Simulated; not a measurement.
# SiH₃ (doublet): one geometry, many settings at a displaced geometry (v2)

What do other methods and options give for SiH₃ (doublet) at this geometry, and how long do they take?

Computed with an electronic-structure code, Gaussian basis. Level: the settings change from run to run.

17 further runs of the same task are left out: 2 for a known fault of the program, 6 that didn't finish, 9 set aside as unsound or not needed.

### Step 1. The system

The geometry is a PBE0/def2-TZVP stationary point (not a proven minimum) with its atoms shifted at random (size 0.100 Å).

4 atoms, charge 0, spin multiplicity 2.

Atoms are counted from 1 here; the program's logs count them from 0.

Bond lengths: Si1–H2 1.334 Å, Si1–H3 1.513 Å, Si1–H4 1.561 Å. Angles: H2–Si1–H3 112.6°, H2–Si1–H4 109.3°, H3–Si1–H4 109.5°.

### Step 2. MP2 on ROHF/cc-pVDZ

File in.yaml:

```yaml
crystal:
  periodic: [false, false, false]
  atoms:
    - {symbol: Si, position_ang: [0.008458, 0.003016, -0.044924]}
    - {symbol: H, position_ang: [1.258842, 0.026045, 0.419525]}
    - {symbol: H, position_ang: [-0.800944, 1.199046, 0.405255]}
    - {symbol: H, position_ang: [-0.693565, -1.309124, 0.426999]}
basis:
  gaussian: {orbitals: cc-pVDZ}
magnetization: {spin_polarized: false, initial_magnetization: 1}
correlation: {method: mp2, electrons: outside_noble_gas}
```

The run is started by

```console
$ dft run in.yaml --threads 1 --pin off --events-out ev --progress --plain --max-ram 2393MiB
```

The program printed:

```text
Functional definition: HF
  name "HF"
  cite "Fock, Z. Phys. 61, 126 (1930) doi:10.1007/BF01340294"
  parent pbe
  exchange = exact_x
  correlation = 0
312 factors; integrals over basis functions are off by at most 1.1e-3 eV
mean field evaluation 1: about -7907.3492 eV, gradient 8.6e0 eV
mean field evaluation 2: about -7907.3504 eV, gradient 8.6e0 eV
mean field evaluation 4: about -7907.9397 eV, gradient 4.6e-1 eV
mean field evaluation 8: about -7907.9424 eV, gradient 4.8e-4 eV
mean field -7907.94243720 eV, -290.6115243710 hartree, gradient 1.3e-6 eV, S^2 0.750000; 0 other end points of the search recorded, 0 dependent functions left out
mean field evaluation 16: about -7907.9802 eV, gradient 2.0e-1 eV
5 core orbitals not correlated: weight in the atoms' cores, before any rotation towards them, 1.000 or more for the frozen orbitals, at most 0.000 for the correlated occupied ones
reference -7907.94243720 eV, -290.6115243710 hartree; 4, 3 occupied and 24, 25 virtual orbitals, 312 factors
second order -2.57824856 eV of doubles, -0.02516354 eV of singles
Total energy: -7910.54584930 eV, -290.7071980013 hartree
```

Run time: 0.18 s. Hardware: 1 thread of Arm Neoverse V1, shared host.

### Step 3. NEVPT4(SD)(3,4)/cc-pVDZ

Edit in.yaml of step 2 so:

```diff
@@ -10,2 +10,3 @@
 magnetization: {spin_polarized: false, initial_magnetization: 1}
-correlation: {method: mp2, electrons: outside_noble_gas}
+correlation: {method: fic_nevpt4_sd, electrons: outside_noble_gas, active_space: {window: {electrons: 3, orbitals: 4}, states: [{multiplicity: 2, weights: [1, 0.5]}, {multiplicity: 4, weights: [1]}]}}
+scf: {lower_state_search: off}
```

Launched as before.

The program printed (excerpt; [...] marks lines left out):

```text
Functional definition: HF
  name "HF"
  cite "Fock, Z. Phys. 61, 126 (1930) doi:10.1007/BF01340294"
  parent pbe
[...]
617 factors; integrals over basis functions are off by at most 2.0e-7 eV
[...]
mean field -7907.94247064 eV, -290.6115256002 hartree, gradient 3.4e-6 eV, S^2 0.750000; 0 other end points of the search recorded, 0 dependent functions left out
reference -7907.94247064 eV, -290.6115256002 hartree; 9, 8 occupied and 24, 25 virtual orbitals, 617 factors
state -7908.18386765 eV, -290.6203967767 hartree
state -7902.41752888 eV, -290.4084877352 hartree
state -7908.18386765 eV, -290.6203967767 hartree; corrected -7911.29672630 eV, -290.7347922220 hartree
state -7902.41752888 eV, -290.4084877352 hartree; corrected -7905.97892326 eV, -290.5393665647 hartree
state -7900.07359059 eV, -290.3223495918 hartree
state -7900.07359059 eV, -290.3223495918 hartree; corrected -7903.11555031 eV, -290.4341395496 hartree
Total energy: -7906.96069529 eV, -290.5754460216 hartree
Checks for a lower state left out: stability, starts, cluster_reference, orbital_swaps, neighbouring_geometries, increment
```

Run time: 0.78 s. Hardware: 1 thread of Arm Neoverse V1, shared host.

From the report: 24 determinants; active occupations (of the averaged states) 1.41, 1.14, 0.44, 0.01.

### Step 4. NEVPT4(SD)(3,5)/6-31G

File in.yaml:

```yaml
crystal:
  periodic: [false, false, false]
  atoms:
    - {symbol: Si, position_ang: [0.008458, 0.003016, -0.044924]}
    - {symbol: H, position_ang: [1.258842, 0.026045, 0.419525]}
    - {symbol: H, position_ang: [-0.800944, 1.199046, 0.405255]}
    - {symbol: H, position_ang: [-0.693565, -1.309124, 0.426999]}
basis:
  gaussian: {orbitals: 6-31G}
magnetization: {spin_polarized: false, initial_magnetization: 1}
correlation: {method: fic_nevpt4_sd, electrons: outside_noble_gas, active_space: {window: {electrons: 3, orbitals: 5}}}
```

Launched as before.

The program printed:

```text
Functional definition: HF
  name "HF"
  cite "Fock, Z. Phys. 61, 126 (1930) doi:10.1007/BF01340294"
  parent pbe
  exchange = exact_x
  correlation = 0
236 factors; integrals over basis functions are off by at most 1.9e-4 eV
mean field evaluation 1: about -7906.0060 eV, gradient 6.9e0 eV
mean field evaluation 2: about -7906.0075 eV, gradient 6.9e0 eV
mean field evaluation 4: about -7906.3638 eV, gradient 2.1e-1 eV
mean field evaluation 8: about -7906.3645 eV, gradient 8.1e-5 eV
mean field -7906.36448306 eV, -290.5535356261 hartree, gradient 1.1e-6 eV, S^2 0.750000; 0 other end points of the search recorded, 0 dependent functions left out
reference -7906.36448306 eV, -290.5535356261 hartree; 9, 8 occupied and 10, 11 virtual orbitals, 236 factors
state -7906.92224929 eV, -290.5740331569 hartree
state -7906.92224929 eV, -290.5740331569 hartree; corrected -7908.20708216 eV, -290.6212498942 hartree
Total energy: -7908.20708216 eV, -290.6212498942 hartree
```

Wall time 0.48 s (1 thread of Arm Neoverse V1, shared host).

From the report: 50 determinants; active occupations 1.97, 1.00, 0.03, 0.00, 0.00.

### Step 5. MRCISD+Q(3,3)/def2-mTZVP

File in.yaml:

```yaml
crystal:
  periodic: [false, false, false]
  atoms:
    - {symbol: Si, position_ang: [0.008458, 0.003016, -0.044924]}
    - {symbol: H, position_ang: [1.258842, 0.026045, 0.419525]}
    - {symbol: H, position_ang: [-0.800944, 1.199046, 0.405255]}
    - {symbol: H, position_ang: [-0.693565, -1.309124, 0.426999]}
basis:
  gaussian: {orbitals: def2-mTZVP, point_charges: [{charge: -0.50, position_ang: [4.995, -0.800, -0.782]}]}
magnetization: {spin_polarized: false, initial_magnetization: 1}
correlation: {method: fic_mrcisd_q, electrons: valence, active_space: {window: {electrons: 3, orbitals: 3}, states: [{multiplicity: 2, weights: [1, 0.5, 1, 0.5]}], root: 1}}
accuracy: high
scf: {lower_state_search: light}
```

Launched as before.

The program printed:

```text
Functional definition: HF
  name "HF"
  cite "Fock, Z. Phys. 61, 126 (1930) doi:10.1007/BF01340294"
  parent pbe
  exchange = exact_x
  correlation = 0
564 factors; integrals over basis functions are off by at most 4.0e-9 eV
mean field evaluation 1: about -7907.3327 eV, gradient 8.8e0 eV
mean field evaluation 2: about -7907.3345 eV, gradient 8.8e0 eV
mean field evaluation 4: about -7907.9278 eV, gradient 4.3e-1 eV
mean field evaluation 8: about -7907.9292 eV, gradient 3.9e-4 eV
mean field -7907.92921588 eV, -290.6110384966 hartree, gradient 1.7e-8 eV, S^2 0.750000; 0 other end points of the search recorded, 0 dependent functions left out
reference -7907.92921588 eV, -290.6110384966 hartree; 9, 8 occupied and 22, 23 virtual orbitals, 564 factors
state -7907.90380727 eV, -290.6101047475 hartree
state -7902.11964585 eV, -290.3975407357 hartree
state -7901.78185240 eV, -290.3851270555 hartree
state -7897.81143355 eV, -290.2392168540 hartree
contracted CI cycle   1: correlation 0.00000000 eV, 0.0000000000 hartree, residual 1.18e1 eV
contracted CI cycle   2: correlation -2.36263389 eV, -0.0868251938 hartree, residual 2.07e0 eV
contracted CI cycle   3: correlation -2.44914788 eV, -0.0900045243 hartree, residual 4.80e-1 eV
contracted CI cycle   4: correlation -2.45353746 eV, -0.0901658386 hartree, residual 1.17e-1 eV
contracted CI cycle   5: correlation -2.45381260 eV, -0.0901759499 hartree, residual 3.09e-2 eV
contracted CI cycle   6: correlation -2.45383276 eV, -0.0901766908 hartree, residual 9.44e-3 eV
contracted CI cycle   7: correlation -2.45383433 eV, -0.0901767482 hartree, residual 2.61e-3 eV
contracted CI cycle   8: correlation -2.45383446 eV, -0.0901767533 hartree, residual 8.77e-4 eV
contracted CI cycle   9: correlation -2.45383448 eV, -0.0901767538 hartree, residual 2.95e-4 eV
contracted CI cycle  10: correlation -2.45383448 eV, -0.0901767539 hartree, residual 9.63e-5 eV
contracted CI cycle  11: correlation -2.45383448 eV, -0.0901767539 hartree, residual 3.01e-5 eV
contracted CI cycle  12: correlation -2.45383448 eV, -0.0901767539 hartree, residual 8.09e-6 eV
contracted CI cycle  13: correlation -2.45383448 eV, -0.0901767539 hartree, residual 2.04e-6 eV
state -7907.90380727 eV, -290.6101047475 hartree; corrected -7910.49983296 eV, -290.7055069321 hartree
contracted CI cycle   1: correlation 0.00000000 eV, 0.0000000000 hartree, residual 1.18e1 eV
contracted CI cycle   2: correlation -2.72312605 eV, -0.1000730367 hartree, residual 2.35e0 eV
contracted CI cycle   3: correlation -2.85083336 eV, -0.1047661935 hartree, residual 6.29e-1 eV
contracted CI cycle   4: correlation -2.86128675 eV, -0.1051503486 hartree, residual 2.27e-1 eV
contracted CI cycle   5: correlation -2.86322552 eV, -0.1052215972 hartree, residual 1.32e-1 eV
contracted CI cycle   6: correlation -2.86380275 eV, -0.1052428100 hartree, residual 7.69e-2 eV
contracted CI cycle   7: correlation -2.86400783 eV, -0.1052503465 hartree, residual 5.34e-2 eV
contracted CI cycle   8: correlation -2.86410955 eV, -0.1052540847 hartree, residual 3.17e-2 eV
contracted CI cycle   9: correlation -2.86413990 eV, -0.1052551998 hartree, residual 1.41e-2 eV
contracted CI cycle  10: correlation -2.86414547 eV, -0.1052554045 hartree, residual 5.91e-3 eV
contracted CI cycle  11: correlation -2.86414669 eV, -0.1052554493 hartree, residual 2.92e-3 eV
contracted CI cycle  12: correlation -2.86414697 eV, -0.1052554599 hartree, residual 1.36e-3 eV
contracted CI cycle  13: correlation -2.86414702 eV, -0.1052554616 hartree, residual 5.74e-4 eV
contracted CI cycle  14: correlation -2.86414703 eV, -0.1052554619 hartree, residual 2.33e-4 eV
contracted CI cycle  15: correlation -2.86414703 eV, -0.1052554620 hartree, residual 1.13e-4 eV
contracted CI cycle  16: correlation -2.86414703 eV, -0.1052554620 hartree, residual 6.13e-5 eV
contracted CI cycle  17: correlation -2.86414703 eV, -0.1052554620 hartree, residual 2.90e-5 eV
contracted CI cycle  18: correlation -2.86414703 eV, -0.1052554620 hartree, residual 1.10e-5 eV
contracted CI cycle  19: correlation -2.86414703 eV, -0.1052554620 hartree, residual 3.38e-6 eV
state -7902.11964585 eV, -290.3975407357 hartree; corrected -7905.23268378 eV, -290.5119427699 hartree
contracted CI cycle   1: correlation 0.00000000 eV, 0.0000000000 hartree, residual 1.18e1 eV
contracted CI cycle   2: correlation -2.65644885 eV, -0.0976226945 hartree, residual 2.38e0 eV
contracted CI cycle   3: correlation -2.78417057 eV, -0.1023163811 hartree, residual 6.52e-1 eV
contracted CI cycle   4: correlation -2.79582726 eV, -0.1027447569 hartree, residual 2.46e-1 eV
contracted CI cycle   5: correlation -2.79769144 eV, -0.1028132641 hartree, residual 1.17e-1 eV
contracted CI cycle   6: correlation -2.79827265 eV, -0.1028346233 hartree, residual 8.00e-2 eV
contracted CI cycle   7: correlation -2.79858850 eV, -0.1028462305 hartree, residual 6.03e-2 eV
contracted CI cycle   8: correlation -2.79874012 eV, -0.1028518023 hartree, residual 3.43e-2 eV
contracted CI cycle   9: correlation -2.79877874 eV, -0.1028532216 hartree, residual 1.44e-2 eV
contracted CI cycle  10: correlation -2.79878395 eV, -0.1028534130 hartree, residual 5.16e-3 eV
contracted CI cycle  11: correlation -2.79878467 eV, -0.1028534394 hartree, residual 2.05e-3 eV
contracted CI cycle  12: correlation -2.79878480 eV, -0.1028534443 hartree, residual 9.90e-4 eV
contracted CI cycle  13: correlation -2.79878483 eV, -0.1028534455 hartree, residual 6.15e-4 eV
contracted CI cycle  14: correlation -2.79878485 eV, -0.1028534460 hartree, residual 3.70e-4 eV
contracted CI cycle  15: correlation -2.79878485 eV, -0.1028534462 hartree, residual 1.63e-4 eV
contracted CI cycle  16: correlation -2.79878485 eV, -0.1028534462 hartree, residual 5.80e-5 eV
contracted CI cycle  17: correlation -2.79878485 eV, -0.1028534462 hartree, residual 2.21e-5 eV
contracted CI cycle  18: correlation -2.79878485 eV, -0.1028534462 hartree, residual 1.12e-5 eV
contracted CI cycle  19: correlation -2.79878485 eV, -0.1028534462 hartree, residual 5.82e-6 eV
contracted CI cycle  20: correlation -2.79878485 eV, -0.1028534462 hartree, residual 2.35e-6 eV
contracted CI cycle  21: correlation -2.79878485 eV, -0.1028534462 hartree, residual 9.36e-7 eV
contracted CI cycle  22: correlation -2.79878485 eV, -0.1028534462 hartree, residual 3.33e-7 eV
state -7901.78185240 eV, -290.3851270555 hartree; corrected -7904.82903395 eV, -290.4971089119 hartree
contracted CI cycle   1: correlation 0.00000000 eV, 0.0000000000 hartree, residual 1.17e1 eV
contracted CI cycle   2: correlation -2.99963016 eV, -0.1102343753 hartree, residual 2.60e0 eV
contracted CI cycle   3: correlation -3.20604481 eV, -0.1178199735 hartree, residual 1.04e0 eV
contracted CI cycle   4: correlation -3.29047115 eV, -0.1209225843 hartree, residual 1.25e0 eV
contracted CI cycle   5: correlation -2.91100375 eV, -0.1069774147 hartree, residual 2.84e0 eV
contracted CI cycle   6: correlation -3.12245933 eV, -0.1147482640 hartree, residual 9.51e-1 eV
contracted CI cycle   7: correlation -3.16283700 eV, -0.1162321160 hartree, residual 5.75e-1 eV
contracted CI cycle   8: correlation -3.19090588 eV, -0.1172636280 hartree, residual 8.55e-1 eV
contracted CI cycle   9: correlation -3.13390542 eV, -0.1151688999 hartree, residual 1.01e0 eV
contracted CI cycle  10: correlation -3.15825326 eV, -0.1160636666 hartree, residual 3.64e-1 eV
contracted CI cycle  11: correlation -3.16412070 eV, -0.1162792909 hartree, residual 2.79e-1 eV
contracted CI cycle  12: correlation -3.17648094 eV, -0.1167335216 hartree, residual 9.22e-1 eV
contracted CI cycle  13: correlation -3.15730170 eV, -0.1160286972 hartree, residual 3.60e-1 eV
contracted CI cycle  14: correlation -3.16043458 eV, -0.1161438285 hartree, residual 1.43e-1 eV
contracted CI cycle  15: correlation -3.16120581 eV, -0.1161721708 hartree, residual 8.70e-2 eV
contracted CI cycle  16: correlation -3.16189010 eV, -0.1161973178 hartree, residual 1.37e-1 eV
contracted CI cycle  17: correlation -3.16050803 eV, -0.1161465279 hartree, residual 1.61e-1 eV
contracted CI cycle  18: correlation -3.16111088 eV, -0.1161686822 hartree, residual 5.47e-2 eV
contracted CI cycle  19: correlation -3.16125008 eV, -0.1161737975 hartree, residual 4.12e-2 eV
contracted CI cycle  20: correlation -3.16179492 eV, -0.1161938202 hartree, residual 2.32e-1 eV
contracted CI cycle  21: correlation -3.16107289 eV, -0.1161672862 hartree, residual 4.86e-2 eV
contracted CI cycle  22: correlation -3.16113243 eV, -0.1161694742 hartree, residual 1.87e-2 eV
contracted CI cycle  23: correlation -3.16114467 eV, -0.1161699239 hartree, residual 1.10e-2 eV
contracted CI cycle  24: correlation -3.16116264 eV, -0.1161705842 hartree, residual 3.14e-2 eV
contracted CI cycle  25: correlation -3.16113631 eV, -0.1161696168 hartree, residual 1.38e-2 eV
contracted CI cycle  26: correlation -3.16114148 eV, -0.1161698066 hartree, residual 5.87e-3 eV
contracted CI cycle  27: correlation -3.16114292 eV, -0.1161698597 hartree, residual 4.14e-3 eV
contracted CI cycle  28: correlation -3.16114527 eV, -0.1161699458 hartree, residual 1.09e-2 eV
contracted CI cycle  29: correlation -3.16114114 eV, -0.1161697943 hartree, residual 6.44e-3 eV
contracted CI cycle  30: correlation -3.16114205 eV, -0.1161698277 hartree, residual 2.37e-3 eV
contracted CI cycle  31: correlation -3.16114226 eV, -0.1161698352 hartree, residual 1.56e-3 eV
contracted CI cycle  32: correlation -3.16114262 eV, -0.1161698485 hartree, residual 4.60e-3 eV
contracted CI cycle  33: correlation -3.16114209 eV, -0.1161698292 hartree, residual 1.98e-3 eV
contracted CI cycle  34: correlation -3.16114219 eV, -0.1161698330 hartree, residual 8.33e-4 eV
contracted CI cycle  35: correlation -3.16114222 eV, -0.1161698341 hartree, residual 6.67e-4 eV
contracted CI cycle  36: correlation -3.16114246 eV, -0.1161698429 hartree, residual 6.94e-3 eV
contracted CI cycle  37: correlation -3.16114219 eV, -0.1161698326 hartree, residual 6.39e-4 eV
contracted CI cycle  38: correlation -3.16114219 eV, -0.1161698329 hartree, residual 2.40e-4 eV
contracted CI cycle  39: correlation -3.16114220 eV, -0.1161698330 hartree, residual 2.05e-4 eV
contracted CI cycle  40: correlation -3.16114218 eV, -0.1161698325 hartree, residual 1.29e-3 eV
contracted CI cycle  41: correlation -3.16114219 eV, -0.1161698329 hartree, residual 1.48e-4 eV
contracted CI cycle  42: correlation -3.16114220 eV, -0.1161698330 hartree, residual 7.44e-5 eV
contracted CI cycle  43: correlation -3.16114220 eV, -0.1161698330 hartree, residual 5.77e-5 eV
contracted CI cycle  44: correlation -3.16114220 eV, -0.1161698330 hartree, residual 3.59e-4 eV
contracted CI cycle  45: correlation -3.16114220 eV, -0.1161698330 hartree, residual 6.42e-5 eV
contracted CI cycle  46: correlation -3.16114220 eV, -0.1161698330 hartree, residual 2.83e-5 eV
contracted CI cycle  47: correlation -3.16114220 eV, -0.1161698330 hartree, residual 2.98e-5 eV
contracted CI cycle  48: correlation -3.16114220 eV, -0.1161698330 hartree, residual 1.04e-4 eV
contracted CI cycle  49: correlation -3.16114220 eV, -0.1161698330 hartree, residual 1.90e-5 eV
contracted CI cycle  50: correlation -3.16114220 eV, -0.1161698330 hartree, residual 1.11e-5 eV
contracted CI cycle  51: correlation -3.16114220 eV, -0.1161698330 hartree, residual 1.17e-5 eV
contracted CI cycle  52: correlation -3.16114220 eV, -0.1161698330 hartree, residual 7.41e-5 eV
contracted CI cycle  53: correlation -3.16114220 eV, -0.1161698330 hartree, residual 8.44e-6 eV
contracted CI cycle  54: correlation -3.16114220 eV, -0.1161698330 hartree, residual 3.95e-6 eV
contracted CI cycle  55: correlation -3.16114220 eV, -0.1161698330 hartree, residual 4.96e-6 eV
contracted CI cycle  56: correlation -3.16114220 eV, -0.1161698330 hartree, residual 7.69e-6 eV
contracted CI cycle  57: correlation -3.16114220 eV, -0.1161698330 hartree, residual 2.13e-6 eV
contracted CI cycle  58: correlation -3.16114220 eV, -0.1161698330 hartree, residual 1.01e-6 eV
contracted CI cycle  59: correlation -3.16114220 eV, -0.1161698330 hartree, residual 8.33e-7 eV
contracted CI cycle  60: correlation -3.16114220 eV, -0.1161698330 hartree, residual 2.53e-5 eV
contracted CI cycle  61: correlation -3.16114220 eV, -0.1161698330 hartree, residual 7.87e-7 eV
contracted CI cycle  62: correlation -3.16114220 eV, -0.1161698330 hartree, residual 3.90e-7 eV
contracted CI cycle  63: correlation -3.16114220 eV, -0.1161698330 hartree, residual 8.55e-7 eV
contracted CI cycle  64: correlation -3.16114220 eV, -0.1161698330 hartree, residual 5.85e-7 eV
contracted CI cycle  65: correlation -3.16114220 eV, -0.1161698330 hartree, residual 2.29e-7 eV
contracted CI cycle  66: correlation -3.16114220 eV, -0.1161698330 hartree, residual 1.47e-7 eV
contracted CI cycle  67: correlation -3.16114220 eV, -0.1161698330 hartree, residual 2.38e-7 eV
contracted CI cycle  68: correlation -3.16114220 eV, -0.1161698330 hartree, residual 3.60e-7 eV
contracted CI cycle  69: correlation -3.16114220 eV, -0.1161698330 hartree, residual 9.59e-8 eV
contracted CI cycle  70: correlation -3.16114220 eV, -0.1161698330 hartree, residual 6.05e-8 eV
contracted CI cycle  71: correlation -3.16114220 eV, -0.1161698330 hartree, residual 2.09e-7 eV
contracted CI cycle  72: correlation -3.16114220 eV, -0.1161698330 hartree, residual 7.25e-8 eV
contracted CI cycle  73: correlation -3.16114220 eV, -0.1161698330 hartree, residual 2.82e-8 eV
state -7897.81143355 eV, -290.2392168540 hartree; corrected -7901.58138723 eV, -290.3777600966 hartree
Total energy: -7905.23268378 eV, -290.5119427699 hartree
```

It took 1.2 s on 1 thread of Arm Neoverse V1, shared host.

From the report: 9 determinants; active occupations (of the averaged states) 1.61, 0.92, 0.48.

### Step 6. MP2 on ROHF/def2-mTZVP

File in.yaml:

```yaml
crystal:
  periodic: [false, false, false]
  atoms:
    - {symbol: Si, position_ang: [0.008458, 0.003016, -0.044924]}
    - {symbol: H, position_ang: [1.258842, 0.026045, 0.419525]}
    - {symbol: H, position_ang: [-0.800944, 1.199046, 0.405255]}
    - {symbol: H, position_ang: [-0.693565, -1.309124, 0.426999]}
basis:
  gaussian: {orbitals: def2-mTZVP}
magnetization: {spin_polarized: false, initial_magnetization: 1}
correlation: {method: mp2, electrons: valence}
```

Launched as before.

The program printed:

```text
Functional definition: HF
  name "HF"
  cite "Fock, Z. Phys. 61, 126 (1930) doi:10.1007/BF01340294"
  parent pbe
  exchange = exact_x
  correlation = 0
292 factors; integrals over basis functions are off by at most 6.7e-4 eV
mean field evaluation 1: about -7907.3081 eV, gradient 8.8e0 eV
mean field evaluation 2: about -7907.3081 eV, gradient 8.8e0 eV
mean field evaluation 4: about -7907.8985 eV, gradient 4.1e-1 eV
mean field evaluation 8: about -7907.8997 eV, gradient 5.9e-7 eV
mean field -7907.89973918 eV, -290.6099552479 hartree, gradient 2.9e-6 eV, S^2 0.750000; 0 other end points of the search recorded, 0 dependent functions left out
mean field evaluation 16: about -7907.9336 eV, gradient 2.5e-3 eV
5 core orbitals not correlated: weight in the atoms' cores, before any rotation towards them, 1.000 or more for the frozen orbitals, at most 0.000 for the correlated occupied ones
reference -7907.89973918 eV, -290.6099552479 hartree; 4, 3 occupied and 22, 23 virtual orbitals, 292 factors
second order -1.88950846 eV of doubles, -0.02160863 eV of singles
Total energy: -7909.81085628 eV, -290.6801875058 hartree
```

Run time: 0.15 s. Hardware: 1 thread of Arm Neoverse V1, shared host.

[end of part 1 of 2]
